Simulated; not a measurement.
# CF− (triplet): correlated methods under varied settings

Aim: run CF− (triplet) at one geometry under a spread of methods and options, and see what each costs and gives.

The runs use an electronic-structure code, Gaussian basis; the settings change from run to run.

11 further runs of the same task are left out: 4 that didn't finish, 7 set aside as unsound or not needed.

**1. What is computed**

The geometry is a PBE0/def2-TZVPD stationary point (not a proven minimum) of the parent state, kept for this charge and spin.

2 atoms, charge -1, spin multiplicity 3.

Atoms are counted from 1 here; the program's logs count them from 0.

Bond lengths: C1–F2 1.399 Å.

As a file:

```xyz
2
charge -1, multiplicity 3
C     0.0000    0.0000    0.0000
F     0.0000    0.0000    1.3991
```

**2. BCCD on ROHF/aug-cc-pVDZ**

in.yaml reads:

```yaml
crystal:
  periodic: [false, false, false]
  atoms:
    - {symbol: C, position_ang: [0.000000, 0.000000, 0.000000]}
    - {symbol: F, position_ang: [0.000000, 0.000000, 1.399100]}
basis:
  gaussian: {orbitals: aug-cc-pVDZ}
total_charge: -1
magnetization: {spin_polarized: false, initial_magnetization: 2}
correlation: {method: bccd, electrons: outside_noble_gas, diis_vectors: 12}
scf: {omitted_lower_state_checks: [cluster_reference]}
```

Started as:

```sh
$ dft run in.yaml --threads 1 --pin off --events-out ev --progress --plain --max-ram 2393MiB
```

Standard output (excerpt; [...] marks lines left out):

```text
Functional definition: HF
  name "HF"
  cite "Fock, Z. Phys. 61, 126 (1930) doi:10.1007/BF01340294"
  parent pbe
[...]
451 factors; integrals over basis functions are off by at most 5.9e-4 eV
[...]
mean field -3732.87698661 eV, -137.1806990230 hartree, gradient 1.9e-6 eV, S^2 2.000000; 2 other end points of the search recorded, 0 dependent functions left out
2 core orbitals not correlated: weight in the atoms' cores, before any rotation towards them, 1.000 or more for the frozen orbitals, at most 0.000 for the correlated occupied ones
reference -3732.87698661 eV, -137.1806990230 hartree; 7, 5 occupied and 37, 39 virtual orbitals, 451 factors
second order -8.41294098 eV of doubles, -0.10152368 eV of singles
cycle   1  -8.61036849 eV  change   -9.3e-2 eV  update   9.0e-2
[...]
cycle  12  -8.90614337 eV  change    5.2e-7 eV  update   6.0e-6
Total energy: -3741.78312998 eV, -137.5079937549 hartree
Checks for a lower state left out: cluster_reference
```

Run time: 1.3 s. Hardware: 1 thread of Arm Neoverse V1, shared host.

From the report: correlation -8.9061 eV; largest double amplitude 0.04.

**3. HF/aug-cc-pVDZ**

in.yaml reads:

```yaml
crystal:
  periodic: [false, false, false]
  atoms:
    - {symbol: C, position_ang: [0.000000, 0.000000, 0.000000]}
    - {symbol: F, position_ang: [0.000000, 0.000000, 1.399100]}
basis:
  gaussian: {orbitals: aug-cc-pVDZ, point_charges: [{charge: 1.00, position_ang: [4.082, 0.768, 0.155]}]}
total_charge: -1
magnetization: {spin_polarized: false, initial_magnetization: 2}
hamiltonian: {xc: hf}
output: {forces: true, orbitals: {seedname: orbitals}}
```

The command is unchanged.

Standard output (excerpt; [...] marks lines left out):

```text
Functional definition: HF
  name "HF"
  cite "Fock, Z. Phys. 61, 126 (1930) doi:10.1007/BF01340294"
  parent pbe
[...]
451 factors; integrals over basis functions are off by at most 5.9e-4 eV
[...]
mean field -3736.47965216 eV, -137.3130945400 hartree, gradient 2.4e-5 eV, S^2 2.000000; 0 other end points of the search recorded, 0 dependent functions left out
[...]
reference -3736.47965216 eV, -137.3130945400 hartree; 9, 7 occupied and 37, 39 virtual orbitals, 451 factors
Total energy: -3736.47965216 eV, -137.3130945400 hartree
Atom 0 at     0.000000     0.000000     0.000000 Å, force     1.059165     0.199275    -0.402725 eV/Å
Atom 1 at     0.000000     0.000000     1.399100 Å, force    -0.065960    -0.012410     0.463047 eV/Å
Dipole moment:    -0.405329    -0.076260     0.722231 e Å
```

Wall time 0.51 s (1 thread of Arm Neoverse V1, shared host).

**4. CCSD on UHF/aug-cc-pVDZ**

in.yaml reads:

```yaml
crystal:
  periodic: [false, false, false]
  atoms:
    - {symbol: C, position_ang: [0.000000, 0.000000, 0.000000]}
    - {symbol: F, position_ang: [0.000000, 0.000000, 1.399100]}
basis:
  gaussian: {orbitals: aug-cc-pVDZ}
total_charge: -1
magnetization: {spin_polarized: true, initial_magnetization: 2}
correlation: {method: ccsd, electrons: outside_noble_gas, diis_vectors: 12}
```

The command is unchanged.

Standard output (excerpt; [...] marks lines left out):

```text
Functional definition: HF
  name "HF"
  cite "Fock, Z. Phys. 61, 126 (1930) doi:10.1007/BF01340294"
  parent pbe
[...]
451 factors; integrals over basis functions are off by at most 5.9e-4 eV
[...]
mean field -3733.07696330 eV, -137.1880480309 hartree, gradient 1.7e-6 eV, S^2 2.029989; 2 other end points of the search recorded, 0 dependent functions left out
determinant -3733.07696330 eV, -137.1880480309 hartree, with singles and doubles -3741.82329325 eV, -137.5094697279 hartree
determinant -3730.49081068 eV, -137.0930086751 hartree, with singles and doubles -3739.24303842 eV, -137.4146471119 hartree
determinant -3730.14331897 eV, -137.0802385901 hartree, with singles and doubles -3738.75525213 eV, -137.3967212964 hartree
2 core orbitals not correlated: weight in the atoms' cores, before any rotation towards them, 1.000 or more for the frozen orbitals, at most 0.000 for the correlated occupied ones
reference -3733.07696330 eV, -137.1880480309 hartree; 7, 5 occupied and 37, 39 virtual orbitals, 451 factors
second order -8.29195573 eV of doubles, -0.00000000 eV of singles
cycle   1  -8.74813594 eV  change   -1.8e-3 eV  update   1.4e-3
[...]
cycle   8  -8.74792230 eV  change    6.0e-6 eV  update   2.8e-6
Total energy: -3741.82488560 eV, -137.5095282459 hartree
```

It took 2.1 s on 1 thread of Arm Neoverse V1, shared host.

From the report: ⟨S²⟩ of the determinant 2.030 (pure triplet: 2.00); correlation -8.7479 eV; T1 0.028; largest double amplitude 0.04.

**5. HF/STO-3G**

in.yaml reads:

```yaml
crystal:
  periodic: [false, false, false]
  atoms:
    - {symbol: C, position_ang: [0.000000, 0.000000, 0.000000]}
    - {symbol: F, position_ang: [0.000000, 0.000000, 1.399100]}
basis:
  gaussian: {orbitals: STO-3G, fitting: {mean_field: def2-universal-jkfit}}
total_charge: -1
magnetization: {spin_polarized: false, initial_magnetization: 2}
hamiltonian: {xc: hf}
output: {forces: true, orbitals: {seedname: orbitals}}
```

Launched as before.

Standard output:

```text
Functional definition: HF
  name "HF"
  cite "Fock, Z. Phys. 61, 126 (1930) doi:10.1007/BF01340294"
  parent pbe
  exchange = exact_x
  correlation = 0
152 factors; integrals over basis functions are off by at most 5.8e-3 eV
mean field evaluation 1: about -3674.1689 eV, gradient 1.8e1 eV
mean field evaluation 2: about -3675.6740 eV, gradient 5.9e0 eV
mean field evaluation 4: about -3675.8194 eV, gradient 1.1e-1 eV
mean field evaluation 8: about -3628.4315 eV, gradient 7.7e0 eV
mean field -3675.81943276 eV, -135.0838725940 hartree, gradient 7.7e-6 eV, S^2 2.000000; 0 other end points of the search recorded, 0 dependent functions left out
the calculation of the forces begins
reference -3675.81943276 eV, -135.0838725940 hartree; 9, 7 occupied and 1, 3 virtual orbitals, 152 factors
Total energy: -3675.81943276 eV, -135.0838725940 hartree
Atom 0 at     0.000000     0.000000     0.000000 Å, force    -0.000000     0.000000    -1.514784 eV/Å
Atom 1 at     0.000000     0.000000     1.399100 Å, force     0.000000    -0.000000     1.514784 eV/Å
Dipole moment:    -0.000000     0.000000     0.586622 e Å
```

Run time: 0.06 s. Hardware: 1 thread of Arm Neoverse V1, shared host.

**6. CCSD/STO-3G**

in.yaml reads:

```yaml
crystal:
  periodic: [false, false, false]
  atoms:
    - {symbol: C, position_ang: [0.000000, 0.000000, 0.000000]}
    - {symbol: F, position_ang: [0.000000, 0.000000, 1.399100]}
basis:
  gaussian: {orbitals: STO-3G, fitting: {mean_field: def2-universal-jkfit}}
total_charge: -1
magnetization: {spin_polarized: true, initial_magnetization: 2}
hamiltonian: {xc: {name: r2SCAN}}
correlation: {method: ccsd, electrons: outside_noble_gas}
accuracy: high
scf: {lower_state_search: full}
output: {forces: true}
```

The command is unchanged.

Standard output (excerpt; [...] marks lines left out):

```text
Functional definition: r2SCAN
  name "r2SCAN"
  cite "Furness, Kaplan, Ning, Perdew & Sun, J. Phys. Chem. Lett. 11, 8208 (2020) doi:10.1021/acs.jpclett.0c02405"
  cite "Furness, Kaplan, Ning, Perdew & Sun, J. Phys. Chem. Lett. 11, 9248 (2020) doi:10.1021/acs.jpclett.0c03077"
  parent r2scan
[...]
152 factors; integrals over basis functions are off by at most 5.8e-3 eV
[...]
mean field -3689.96130342 eV, -135.6035767551 hartree, gradient 5.8e-8 eV, S^2 2.004260; 4 other end points of the search recorded, 0 dependent functions left out
2 core orbitals not correlated: weight in the atoms' cores, before any rotation towards them, 1.000 or more for the frozen orbitals, at most 0.000 for the correlated occupied ones
reference -3675.59930407 eV, -135.0757830137 hartree; 7, 5 occupied and 1, 3 virtual orbitals, 152 factors
second order -0.91394834 eV of doubles, -0.24962972 eV of singles
cycle   1  -1.09499211 eV  change    4.9e-2 eV  update   4.6e-2
[...]
cycle  19  -1.19149281 eV  change  -4.0e-11 eV  update  2.8e-10
[...]
Total energy: -3676.79079687 eV, -135.1195695668 hartree
Atom 0 at     0.000000     0.000000     0.000000 Å, force    -0.000000     0.000000    -2.092774 eV/Å
Atom 1 at     0.000000     0.000000     1.399100 Å, force     0.000000     0.000000     2.092774 eV/Å
Dipole moment:    -0.000000    -0.000000     0.641462 e Å
```

Wall time 4.9 s (1 thread of Arm Neoverse V1, shared host).

From the report: ⟨S²⟩ of the determinant 2.004 (pure triplet: 2.00); correlation -1.1915 eV; T1 0.016; largest double amplitude 0.07. The orbitals are Kohn-Sham ones, so correlation energy and T1 don't compare with those on Hartree-Fock orbitals.

**7. CCSDT on ROHF/6-31G**

in.yaml reads:

```yaml
crystal:
  periodic: [false, false, false]
  atoms:
    - {symbol: C, position_ang: [0.000000, 0.000000, 0.000000]}
    - {symbol: F, position_ang: [0.000000, 0.000000, 1.399100]}
basis:
  gaussian: {orbitals: 6-31G}
total_charge: -1
magnetization: {spin_polarized: false, initial_magnetization: 2}
correlation: {method: ccsdt, electrons: all}
output: {forces: true}
```

Launched as before.

Standard output (excerpt; [...] marks lines left out):

```text
Functional definition: HF
  name "HF"
  cite "Fock, Z. Phys. 61, 126 (1930) doi:10.1007/BF01340294"
  parent pbe
[...]
345 factors; integrals over basis functions are off by at most 3.1e-8 eV
[...]
mean field -3730.88564928 eV, -137.1075187259 hartree, gradient 1.8e-6 eV, S^2 2.000000; 0 other end points of the search recorded, 0 dependent functions left out
[...]
reference -3730.88564928 eV, -137.1075187259 hartree; 9, 7 occupied and 9, 11 virtual orbitals, 345 factors
second order -4.60108971 eV of doubles, -0.07486916 eV of singles
cycle   1  -4.71548110 eV  change   -3.7e-2 eV  update   6.8e-2
[...]
cycle  13  -5.01042799 eV  change    5.3e-7 eV  update   1.5e-6
[...]
Total energy: -3735.89607727 eV, -137.2916485582 hartree
Atom 0 at     0.000000     0.000000     0.000000 Å, force     0.000000    -0.000000    -4.170102 eV/Å
Atom 1 at     0.000000     0.000000     1.399100 Å, force    -0.000000     0.000000     4.170102 eV/Å
Dipole moment:    -0.000000    -0.000000     0.598139 e Å
```

Wall time 7.5 s (1 thread of Arm Neoverse V1, shared host).

From the report: correlation -5.0104 eV; T1 0.017; largest double amplitude 0.06.

**8. All runs side by side**

Where basis and cores are those of an earlier UCCSDT(Q)/aug-cc-pVDZ run (-3742.1390 eV), and the state is the same kind, the miss against it is given.

```
                                 level         correlated  functions  energy (eV)  from UCCSDT(Q) (meV)    time
              BCCD on ROHF/aug-cc-pVDZ  outside noble gas         46   -3741.7831                 355.9   1.3 s
HF/aug-cc-pVDZ (beside a point charge)                            46   -3736.4797                        0.51 s
               CCSD on UHF/aug-cc-pVDZ  outside noble gas         46   -3741.8249                 314.1   2.1 s
                             HF/STO-3G                            10   -3675.8194                        0.06 s
      CCSD/STO-3G (on r2SCAN orbitals)  outside noble gas         10   -3676.7908                         4.9 s
                   CCSDT on ROHF/6-31G                all         18   -3735.8961                         7.5 s
```

**9. Outcome**

| quantity | value |
| --- | --- |
| runs | 6 |
| quickest | HF/STO-3G, 0.06 s |
| slowest | CCSDT on ROHF/6-31G, 7.5 s |

In words: Total energies in different bases, with other cores or another treatment of relativity can't be set against each other. CCSDT on ROHF/6-31G took 126 times as long as HF/STO-3G; the jobs differ in more than the method. Among the correlated runs with a miss given, it spans +314 to +356 meV.
